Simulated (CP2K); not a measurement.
**PM3 run of C5H6 (2-methyl-1-buten-3-yne)**

Aim: the energy change on altering one bond length of C5H6 (2-methyl-1-buten-3-yne) at PM3, from 2 runs. 

Program for the calculation: CP2K 2026.2.

**What was measured.**

NIST CCCBDB quotes, for the gas: dipole moment 0.51 D.

The runs below are set against these values where they give the same quantity.

## (1) The structure to begin with

The species is C5H6 (11 atoms), meant as a singlet with charge 0. As SMILES, `C#CC(=C)C`. The coordinates come from a PBE0-D4/def2-TZVP relaxation.

Bond lengths: C1–C2 1.203 Å, C2–C3 1.426 Å, C3–C4 1.335 Å, C3–C5 1.500 Å, C1–H6 1.064 Å, C4–H7 1.084 Å, C4–H8 1.082 Å, C5–H9 1.093 Å, C5–H10 1.093 Å, C5–H11 1.090 Å. Some angles: C1–C2–C3 177.6°, C2–C3–C4 120.8°, C2–C3–C5 116.1°, C4–C3–C5 123.1°, C2–C1–H6 179.2°, C3–C4–H7 120.7°, C3–C4–H8 121.4°, C3–C5–H9 110.6°, C3–C5–H10 110.6°, C3–C5–H11 110.8°.

## (2) The energy at PM3

Contents of molecule.inp:

```
&GLOBAL
    PROJECT molecule
    RUN_TYPE ENERGY
    PRINT_LEVEL MEDIUM
&END GLOBAL

&FORCE_EVAL
    METHOD Quickstep
    &DFT
        CHARGE 0
        MULTIPLICITY 1
        &QS
            METHOD PM3
            EPS_DEFAULT 1.0E-10
            &SE
                &COULOMB
                    CUTOFF [angstrom] 50
                    RC_RANGE [angstrom] 0
                &END COULOMB
                &EXCHANGE
                    CUTOFF [angstrom] 50
                    RC_RANGE [angstrom] 0
                &END EXCHANGE
            &END SE
        &END QS
        &POISSON
            PERIODIC NONE
            POISSON_SOLVER ANALYTIC
        &END POISSON
        &SCF
            SCF_GUESS ATOMIC
            EPS_SCF 1.0E-06
            MAX_SCF 150
            ADDED_MOS 4
            &DIAGONALIZATION
                ALGORITHM STANDARD
            &END DIAGONALIZATION
            &MIXING
                METHOD DIRECT_P_MIXING
                ALPHA 0.4
            &END MIXING
        &END SCF
        &PRINT
            &MOMENTS
                PERIODIC F
                REFERENCE COM
                MAX_MOMENT 1
            &END MOMENTS
            &MO ON
                ENERGIES T
                OCCUPATION_NUMBERS T
                NDIGITS 6
                &EACH
                    QS_SCF 0
                &END EACH
                ADD_LAST NUMERIC
            &END MO
            &HIRSHFELD OFF
            &END HIRSHFELD
        &END PRINT
    &END DFT
    &SUBSYS
        &CELL
            ABC [angstrom] 15.7 16.7 14.5
            PERIODIC NONE
        &END CELL
        &COORD
            UNIT bohr
            C     -2.5418706     3.3365004     1.9343237
            C     -1.4866475     1.5798110     0.9503433
            C     -0.1379500    -0.4495658    -0.1993661
            C     -1.3575792    -2.4745964    -1.0788446
            C      2.6767971    -0.1515560    -0.3456309
            H     -3.5014735     4.8768162     2.8007631
            H     -0.3305131    -4.0162349    -1.9524650
            H     -3.3926253    -2.6339003    -0.9459969
            H      3.4820094     0.0759670     1.5429614
            H      3.1722832     1.5401268    -1.4218299
            H      3.5415357    -1.7910824    -1.2455185
        &END COORD
        &TOPOLOGY
            &CENTER_COORDINATES
            &END CENTER_COORDINATES
        &END TOPOLOGY
    &END SUBSYS
&END FORCE_EVAL
```

On the command line:

```sh
OMP_NUM_THREADS=1 cp2k.psmp -i molecule.inp -o molecule.out
```

What it wrote:

```text
CP2K| version string:                                       CP2K version 2026.2
[...]
 GLOBAL| Method name                                                        CP2K
[...]
 GLOBAL| Run type                                                         ENERGY
[...]
                             - Atoms:                                         11
[...]
                             - Spherical basis functions:                     26
[...]
 Number of electrons:                                                         26
[...]
     1 P_Mix/Diag. 0.40E+00    0.0     0.78647791       -17.0931298073 -1.71E+01
[...]
    15 DIIS/Diag.  0.67E-07    0.0     0.00000011       -25.0884478378 -3.14E-12
  *** SCF run converged in    15 steps ***
  Core-core repulsion energy [eV]:                           1716.14451173185967
  Core Hamiltonian energy [eV]:                             -1019.89154519965530
  Two-electron integral energy [eV]:                        -2757.88870202113094
  Electronic energy [eV]:                                   -2398.83589621022065
  Total energy [eV]:                                         -682.69138447836121
  Atomic reference energy [eV]:                               685.19810521212582
  Heat of formation [kcal/mol]:                                57.80635796218068
[...]
 SE_DIPOLE| Moment [Debye]         -0.25462930      -0.00919390       0.02232918
 SE_DIPOLE| Derivative [a.u.]       0.00000000       0.00000000       0.00000000
 ENERGY| Total FORCE_EVAL ( QS ) energy [hartree]            -25.088447837755737
[...]
```

Wall time 0.22 s (1 thread of Arm Neoverse V2, shared host).

## (3) The distorted shape at the same level

Contents of job.inp:

```
&FORCE_EVAL
   METHOD Quickstep
   &DFT
      CHARGE 0
      MULTIPLICITY 1
      &QS
         METHOD PM3
         EPS_DEFAULT 1.0E-10
         &SE
            &COULOMB
               CUTOFF [angstrom] 50
               RC_RANGE [angstrom] 0
            &END COULOMB
            &EXCHANGE
               CUTOFF [angstrom] 50
               RC_RANGE [angstrom] 0
            &END EXCHANGE
         &END SE
      &END QS
      # isolated system
      &POISSON
         PERIODIC NONE
         POISSON_SOLVER ANALYTIC
      &END POISSON
      &SCF
         SCF_GUESS ATOMIC
         EPS_SCF 1.0E-06
         MAX_SCF 150
         ADDED_MOS 4
         &DIAGONALIZATION
            ALGORITHM STANDARD
         &END DIAGONALIZATION
         &MIXING
            METHOD DIRECT_P_MIXING
            ALPHA 0.4
         &END MIXING
      &END SCF
      # extra output
      &PRINT
         &MOMENTS
            PERIODIC F
            REFERENCE COM
            MAX_MOMENT 1
         &END MOMENTS
         &MO ON
            ENERGIES T
            OCCUPATION_NUMBERS T
            NDIGITS 6
            &EACH
               QS_SCF 0
            &END EACH
            ADD_LAST NUMERIC
         &END MO
         &HIRSHFELD OFF
         &END HIRSHFELD
      &END PRINT
   &END DFT
   &SUBSYS
      &CELL
         ABC [angstrom] 16.1 17.2 14.8
         PERIODIC NONE
      &END CELL
      &COORD
         UNIT bohr
         C     -3.2161873     4.3511416     2.5091519
         C     -2.1609642     2.5944522     1.5251715
         C     -0.1379500    -0.4495658    -0.1993661
         C     -1.3575792    -2.4745964    -1.0788446
         C      2.6767971    -0.1515560    -0.3456309
         H     -4.1757902     5.8914574     3.3755913
         H     -0.3305131    -4.0162349    -1.9524650
         H     -3.3926253    -2.6339003    -0.9459969
         H      3.4820094     0.0759670     1.5429614
         H      3.1722832     1.5401268    -1.4218299
         H      3.5415357    -1.7910824    -1.2455185
      &END COORD
      &TOPOLOGY
         &CENTER_COORDINATES
         &END CENTER_COORDINATES
      &END TOPOLOGY
   &END SUBSYS
&END FORCE_EVAL

&GLOBAL
   PROJECT_NAME job
   RUN_TYPE ENERGY
   PRINT_LEVEL MEDIUM
&END GLOBAL
```

On the command line:

```sh
OMP_NUM_THREADS=1 cp2k.psmp job.inp > job.out
```

What it wrote:

```text
CP2K| version string:                                       CP2K version 2026.2
[...]
 GLOBAL| Method name                                                        CP2K
[...]
 GLOBAL| Run type                                                         ENERGY
[...]
                             - Atoms:                                         11
[...]
                             - Spherical basis functions:                     26
[...]
 Number of electrons:                                                         26
[...]
     1 P_Mix/Diag. 0.40E+00    0.0     0.77868904       -17.2914893047 -1.73E+01
[...]
    15 DIIS/Diag.  0.36E-06    0.0     0.00000076       -24.9418115537 -2.86E-11
  *** SCF run converged in    15 steps ***
  Core-core repulsion energy [eV]:                           1592.38856561140551
  Core Hamiltonian energy [eV]:                             -1015.14371521511896
  Two-electron integral energy [eV]:                        -2511.89211732583317
  Electronic energy [eV]:                                   -2271.08977387803543
  Total energy [eV]:                                         -678.70120826662992
  Atomic reference energy [eV]:                               685.19810521212582
  Heat of formation [kcal/mol]:                               149.82201464089707
[...]
 SE_DIPOLE| Moment [Debye]         -1.47210466       1.56834552       0.93356116
 SE_DIPOLE| Derivative [a.u.]       0.00000000       0.00000000       0.00000000
 ENERGY| Total FORCE_EVAL ( QS ) energy [hartree]            -24.941811553737061
[...]
```

Wall time 0.24 s (1 thread of Arm Neoverse V2, shared host).

## (4) Results

Level: PM3.

```
                                                         quantity           value
                                        first shape: total energy    -25.08845 Eh
                                       first shape: dipole moment          0.26 D
                                         first shape: HOMO energy        -9.68 eV
                                         first shape: LUMO energy         0.45 eV
                                       first shape: HOMO–LUMO gap        10.13 eV
                                   first shape: heat of formation   57.8 kcal/mol
                                    distorted shape: total energy    -24.94181 Eh
                                   distorted shape: dipole moment          2.34 D
                                     distorted shape: HOMO energy       -10.50 eV
                                     distorted shape: LUMO energy        -0.76 eV
                                   distorted shape: HOMO–LUMO gap         9.74 eV
                               distorted shape: heat of formation  149.8 kcal/mol
energy change with the C2–C3 bond stretched from 1.426 to 2.139 Å        3.990 eV
```

**Reading.** With the C2–C3 bond stretched from 1.426 to 2.139 Å the energy rises by 3.99 eV (92 kcal/mol). The first shape isn't relaxed at this level, so the change isn't measured from a minimum. A restricted reference can't describe the breaking bond well at this length. The measured dipole moment is 0.51 D (NIST CCCBDB); the computed value is 0.25 D (50 %) too low.
